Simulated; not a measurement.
Cubic perovskite SrTiO3 (cubic form, which distorts at low temperature) was calculated with PBEsol (PAW).

Numerical settings: plane-wave cutoff 520 eV, 6×6×6 k mesh, no spin polarisation, scalar-relativistic PAW data made under PBE.

The cell has the measured lattice: a = 3.9050 Å, b = 3.9050 Å, c = 3.9050 Å, α = 90.00°, β = 90.00°, γ = 90.00°.

Problem. Give the computed Young modulus, elastic constant C44, elastic constant C12, Poisson ratio, Voigt–Reuss–Hill bulk modulus and elastic constant C11.

Solution. 
Young modulus: 282 GPa
elastic constant C44: 112 GPa
elastic constant C12: 99.1 GPa
Poisson ratio: 0.235
Voigt–Reuss–Hill bulk modulus: 177 GPa
elastic constant C11: 334 GPa

Measured, for comparison: elastic constant C44 124 GPa, elastic constant C12 103 GPa, elastic constant C11 318 GPa (273 K, no zero-point or thermal correction; as tabulated in Frostenson et al. (2021), arXiv:2109.07393). Computed (rounded) less measured: elastic constant C44 -10 %, elastic constant C12 -4 %, elastic constant C11 +5 %.

Note: the cell isn't this level's own, so it is under about 1.9 GPa of tension, which shifts the elastic constants.

Elastic constants are with the ions relaxed.

The result took roughly 50 core-seconds.

The program is a quantum-chemistry and plane-wave code.
